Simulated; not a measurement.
**P: computed property card**

P:
```
CELL_PARAMETERS angstrom
      1.65907    -5.15145     0.00000
      1.65907     5.15145     0.00000
      0.00000     0.00000     4.19309
ATOMIC_POSITIONS crystal
  P  0.39479 0.60521 0.57279
  P  0.60521 0.39479 0.42721
  P  0.89479 0.10521 0.92721
  P  0.10521 0.89479 0.07279
```

Space group Cmce (No. 64), black phosphorus; conventional cell a = 3.318 Å, b = 10.303 Å, c = 4.193 Å, α = 90.00°, β = 90.00°, γ = 90.00°.

Method: the unnamed program at the PBEsol level (PAW). Structure relaxed to zero pressure with the same functional. Other levels are named where they apply.

Cell and energy:

```json
{
  "volume_per_atom": "17.92 Å³",
  "density": "2.87 g/cm³"
}
```

Electronic structure:

```json
{
 "electronic_character": "no gap, with almost no states at the Fermi level (zero-gap or semimetallic)",
 "Density of states at the Fermi level": "0.02 states/eV per atom (mean over ±0.08 eV)"
}
```

Measured values beside these (the calculation is for a static lattice, so differences also hold thermal and zero-point effects unless the basis says static lattice):

| quantity | measured | PBEsol | basis and source |
|---|---|---|---|
| gap (eV) | 0.35 | 0.00 | temperature not stated; as given in arXiv:1807.05623 |
| V (Å³/atom) | 18.97 | 17.92 | temperature not stated; as given in S. Appalakondaiah, G. Vaitheeswaran, S. Lebègue et al., Physical Review B (2012), arXiv:1211.3512 |

The PBEsol relaxation kept the symmetry of its start. A crystal of weakly bound layers computed without a dispersion correction: the cell and the soft elastic constants depend strongly on that.

Potentials: the earlier of the program's two PAW sets. The files were generated under PBE; for other functionals the program regenerates the frozen cores, and for LDA and PBEsol the local potential too.
